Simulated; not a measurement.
Q: WSe₂ in space group P6_3/mmc (No. 194; W on 2c, Se on 4f) is relaxed with DFT-r²SCAN+D4 with PAW potentials. What lattice parameters of the conventional cell result?

A: a = 3.303 Å, c = 13.227 Å.

Q: Give the free coordinates with the occupied sites.

A: In one choice of origin and axes:

| atom | site | symmetry | x | y | z |
|---|---|---|---|---|---|
| W | 2c | -6m2 | 0.3333 | 0.6667 | 0.2500 |
| Se | 4f | 3m. | 0.6667 | 0.3333 | 0.1242 |

Q: Is it a metal or does it have a gap at this level?

A: A gap of 1.17 eV, indirect.

Measured, for comparison: gap (eV) 1.20 [bulk 2H; room temperature; as given in Carlos M. O. Bastos, Rafael Besse, Juarez L. F. Da Silva et al., Physical Review Materials (2019), arXiv:1903.08112] against 1.17; a (Å) 3.282 [room temperature; 300 K; as given in arXiv:1605.07067] against 3.303; c (Å) 12.960 [room temperature; 300 K; as given in arXiv:1605.07067] against 13.227. The calculation is for a static lattice.

Symmetry was held in the r²SCAN+D4 relaxation. The run is not spin-polarised. Spin–orbit coupling is left out.

Potentials: the later of the program's two PAW sets.
